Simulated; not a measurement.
Rock-salt TiC was calculated with HSE06 (PAW).

Run with plane-wave cutoff 520 eV, 14×14×14 k mesh, Fermi–Dirac smearing of the program's default width, no spin polarisation, scalar-relativistic PAW data made under PBE.

Computed at the level's own relaxed cell.

Elastic tensor (GPa, Voigt notation, ions relaxed):

```
  551.6   138.1   138.1     0.0     0.0     0.0
  138.1   551.6   138.1     0.0     0.0     0.0
  138.1   138.1   551.6     0.0     0.0     0.0
    0.0     0.0     0.0   204.3     0.0     0.0
    0.0     0.0     0.0     0.0   204.3     0.0
    0.0     0.0     0.0     0.0     0.0   204.3
```

Worked from these constants: the tetragonal shear constant is C′ = (C11 − C12)/2 = 206.8 GPa against C44 = 204.3 GPa, so the C44 shear is the softer. The Zener ratio C44/C′ is 0.99 (1 for an isotropic solid), and the Cauchy pressure C12 − C44 is -66.2 GPa. With C11 + 2C12 = 827.8 GPa all three Born conditions hold; they don't test modes at the zone boundary.

Measured, for comparison: elastic constant C11 500 GPa (temperature not stated, not corrected to a static lattice, sources range from 500 to 514; as tabulated in Jochym et al. (1999), arXiv:1301.6077); elastic constant C12 113 GPa (temperature not stated, not corrected to a static lattice, sources range from 106 to 113; as tabulated in Jochym et al. (1999), arXiv:1301.6077); elastic constant C44 175 GPa (temperature not stated, not corrected to a static lattice; as tabulated in Jochym et al. (1999), arXiv:1301.6077). Computed less measured: elastic constant C11 +10 % (+7 % to +10 % over the range), elastic constant C12 +22 % (+22 % to +30 % over the range), elastic constant C44 +17 %.

Note: hybrids on metals are sensitive to the k mesh.
